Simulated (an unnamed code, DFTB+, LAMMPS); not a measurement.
**Ladder of methods for the elastic constant C13 of α-quartz (SiO2)**

Reference value: 11.8 GPa (measured, 298 K, no zero-point or thermal correction, C14's sign depends on the axes; as tabulated in Xie et al. (2023), arXiv:2212.00284).

Problem. Put these levels in order of the elastic constant C13 that they give for α-quartz (SiO2), smallest first: DFTB Si–O set cp2k-nonscc-sid (DFTB+), PBEsol (unnamed code), Vashishta SiO.1997.vashishta (LAMMPS), ionic model sierka1997 (shell model, LAMMPS), r²SCAN (unnamed code).

Solution. DFTB Si–O set cp2k-nonscc-sid (1.80 GPa), PBEsol (7.88 GPa), r²SCAN (12.0 GPa), Vashishta SiO.1997.vashishta (23.0 GPa), ionic model sierka1997 (28.7 GPa)

Unless a cell is named, each level is at its own relaxed cell (ionic model sierka1997 12.62, Vashishta SiO.1997.vashishta 12.58, DFTB Si–O set cp2k-nonscc-sid 12.29, PBEsol 12.84, r²SCAN 12.62 Å³/atom).

Differences against the reference: ionic model sierka1997 +143 %, Vashishta SiO.1997.vashishta +95 %, DFTB Si–O set cp2k-nonscc-sid -85 %, PBEsol -33 %, r²SCAN +1.7 %.

The measured value isn't corrected to a static lattice, so vibrations enter the comparison.  DFTB Si–O set cp2k-nonscc-sid: this tight-binding set is not self-consistent in the charges. Each level is taken at its own relaxed cell. Cutoffs differ between the levels. The unnamed code's density-functional and Hartree–Fock values are scalar-relativistic unless marked +SOC, with PAW data made under PBE.

Empirical potentials (Vashishta SiO.1997.vashishta, ionic model sierka1997) are fitted to chosen data: where that held the value shown, agreement is built in, and what lay outside the fit can be far off.

Differences are worked out from the printed values.
